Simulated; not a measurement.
Results of r²SCAN+rVV10 (PAW) for chalcopyrite CdSnP2.

Numerical settings: plane-wave cutoff 560 eV, 8×8×8 k mesh, Fermi–Dirac smearing 0.01 eV, scalar-relativistic PAW data made under PBE.

Response to compression and expansion (c/a hardly changes):

Shape and atoms are relaxed at each volume.

| V (Å³/atom) | P (GPa) | direct gap at Γ (eV) |
|---|---|---|
| 24.216 | 3.00 | 1.011 |
| 24.721 | 1.41 | 0.911 |
| 25.225 | -0.02 | 0.812 |
| 25.730 | -1.29 | 0.716 |
| 26.234 | -2.43 | 0.623 |

A straight line through the gaps at Γ against ln V gives a volume deformation potential dE_g(Γ)/d ln V of -4.9 eV: the gap at Γ widens under compression.

Measured, for comparison: band gap 1.17 eV (temperature not stated, not corrected to a static lattice, direct or pseudo-direct at Γ; as tabulated in Ghosh et al. (2024), arXiv:2401.16805).

Note: the relaxation could not lower the start's symmetry, so the cell can be a saddle point above a distorted one.

Spin–orbit coupling is not included.

The program is an electronic-structure code.
